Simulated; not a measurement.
Computed properties of CaSe

CaSe:
```yaml
crystal:
  lattice:
    - [0.00000, 2.93407, 2.93407]
    - [2.93407, 0.00000, 2.93407]
    - [2.93407, 2.93407, 0.00000]
  atoms:
    - { symbol: Ca, position: [0.00000, 0.00000, 0.00000] }
    - { symbol: Se, position: [0.50000, 0.50000, 0.50000] }
```

Space group Fm-3m (No. 225), rock salt; conventional cell a = b = c = 5.8681 Å, α = β = γ = 90.00°.

Method: the unnamed program at the PBEsol level (PAW). Structure relaxed to zero pressure with the same functional. Other levels are named where they apply.

Cell and energy:

| Property | Result |
|---|---|
| Volume per atom | 25.26 Å³ |
| Density | 3.91 g/cm³ |
| Formation energy from the elements (no fitted shifts) | -2051 meV/atom |

Electronic structure:

| Quantity | Value |
|---|---|
| Band gap | 1.88 eV (indirect) |
| Valence-band maximum | at Γ |
| Conduction-band minimum | at X (3 equivalent valleys) |
| Smallest direct gap on the standard path | 2.85 eV |
| Electron effective mass | 0.27, 0.27, 1.4 mₑ (principal values) |
| Electron effective mass with spin–orbit coupling | 0.27, 0.27, 1.4 mₑ (principal values) |
| Hole effective mass, band 1 of 3 at the edge | 0.91 along [100], 0.91 along [110], 0.70 along [111] (mₑ) |
| Hole effective mass, band 2 of 3 at the edge | 0.91 along [100], 0.62 along [110], 0.70 along [111] (mₑ) |
| Hole effective mass, band 3 of 3 at the edge | 0.17 along [100], 0.19 along [110], 0.19 along [111] (mₑ) |
| Hole effective mass with spin–orbit coupling, band 1 of 2 at the edge | 0.87 along [100], 0.71 along [110], 0.66 along [111] (mₑ) |
| Hole effective mass with spin–orbit coupling, band 2 of 2 at the edge | 0.22 along [100], 0.24 along [110], 0.24 along [111] (mₑ) |
| HSE06 gap on the PBEsol cell | 2.91 eV |
| Gap with spin–orbit coupling | 1.74 eV |

Mechanics:

| Quantity | Value |
|---|---|
| Bulk modulus (Birch–Murnaghan fit) | 52.0 GPa |
| Pressure derivative B′ | 4.1 |
| Elastic constants (relaxed ions, GPa) | C11 = 118, C12 = 18.9, C44 = 27.3 |
| Mechanical stability | stable (all eigenvalues of C positive) |
| Hill bulk and shear moduli | 52.1 and 34.8 GPa |
| Young's modulus | 85.5 GPa |
| Poisson's ratio | 0.23 |
| Debye temperature from the elastic constants | 335 K |

Dielectric response:

| Item | Result |
|---|---|
| Electronic dielectric constant ε∞ (DFPT) | 5.84 |
| Static dielectric constant ε0 (ions relaxed, cell fixed) | 12.0 |
| Born charges (a third of the trace) | Ca +2.35, Se -2.35 e |

Phonons:

| Quantity | Value |
|---|---|
| Highest zone-centre frequency (without LO–TO term) | 182 cm^-1 |
| Zone-centre stability | no imaginary mode at Γ |

Measured values beside these (the calculation is for a static lattice, so differences also hold thermal and zero-point effects unless the basis says static lattice):

```tsv
quantity	measured	PBEsol	basis and source
gap (eV)	3.85	1.88 (1.74 with spin–orbit coupling); HSE06 2.91	indirect; temperature not stated; as given in arXiv:2211.14644
a (Å)	5.916	5.868	room temperature; as given in M J Lucero, T M Henderson, G E Scuseria, Journal of Physics Condensed Matter (2012), arXiv:1111.4515
B₀ (GPa)	51.0	52.0	temperature not stated; as given in S. C. Rakesh Roshan, N. Yedukondalu, Rajmohan Muthaiah et al., ACS Applied Energy Materials (2021), arXiv:2110.13857
ω_TO (cm⁻¹)	168	182	temperature not stated; as given in S. C. Rakesh Roshan, N. Yedukondalu, Rajmohan Muthaiah et al., ACS Applied Energy Materials (2021), arXiv:2110.13857
ΔH_f (eV/atom)	-1.91	-2.05	room temperature; 298 K; as given in Amanda Wang, Ryan Kingsbury, Matthew McDermott et al., Scientific Reports (2021), doi:10.1038/s41598-021-94550-5
```

The cell was relaxed with PBEsol under the symmetry of its start. The references are the lowest solids computed at this level, not always the standard phases. Scalar-relativistic: spin–orbit coupling is off unless named, which matters more the heavier the elements.

Potentials: the later of the program's two PAW sets.
